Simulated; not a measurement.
With DFT-PBEsol with PAW potentials, CuI in the zinc blende structure (F-43m) relaxes to a = 5.939 Å. Cu has 4 nearest neighbours from 2.57 Å (tetrahedral); I has 4 nearest neighbours from 2.57 Å (tetrahedral). Its formation energy from the elements is -115 meV/atom, with no fitted shifts.

The Kohn–Sham gap is 1.17 eV (direct). The valence maximum lies at Γ and the conduction minimum at Γ. HSE06 on the same cell gives 2.76 eV. Gap from PBEsol with spin–orbit coupling: 1.00 eV. Electrons at the band edge weigh 0.14 mₑ (isotropic).

An equation-of-state fit gives a bulk modulus of 49.4 GPa. The relaxed-ion elastic constants in GPa are C11 = 62.5, C12 = 43.0, C44 = 24.1. The elastic constants imply a Debye temperature near 188 K. Perturbation theory gives ε∞ = 6.70. Born charges are Cu +1.00, I -1.00 e.

Measured, for comparison: gap (eV) 3.12 [temperature not stated; as given in arXiv:2211.14644] against 1.17 (1.00 with spin–orbit coupling); HSE06 2.76; a (Å) 6.053 [temperature not stated; as given in arXiv:2305.18931] against 5.939; B₀ (GPa) 36.6 [temperature not stated; as given in Abhijith M. Gopakumar, M. K. Gupta, R. Mittal et al., Physical Chemistry Chemical Physics (2017), arXiv:1612.07068] against 49.4. The calculation is for a static lattice.

Symmetry was held in the PBEsol relaxation. No spin polarisation was allowed. The references are the lowest solids computed at this level, not always the standard phases. Spin–orbit coupling is left out wherever it is not named.

Potentials: the earlier of the program's two PAW sets. The files were generated under PBE; for other functionals the program regenerates the frozen cores, and for LDA and PBEsol the local potential too.
